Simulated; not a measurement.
Co (hcp (Mg type)): measured values beside static-lattice DFT from the program (plane waves, PAW), each functional on its own relaxed cell.

Basis and source of the measured values:
- V: static lattice; 0 K; as given in K. Lejaeghere, V. Van Speybroeck, G. Van Oost et al., Critical reviews in solid state and materials sciences (2013), arXiv:1204.2733
- B₀: static lattice; 0 K; zero-point energy and finite temperature contributions removed; as given in Vázquez-Parga, Fernández-Martínez, Viñes, J. Chem. Theory Comput. (2023), doi:10.1021/acs.jctc.3c00612

```tsv
quantity	measured	PBE
V (Å³/atom)	10.96	10.86
B₀ (GPa)	193	211
```

Errors where the measurement is reduced to the static lattice: V: PBE -0.9 %; B₀: PBE 9.5 %.

Spin orders computed, not proven ground states: Co, hcp (Mg type) ferromagnetic. The cell was relaxed under the symmetry of its start.

Potentials: the earlier of the program's two PAW sets.

The program is a plane-wave DFT code.
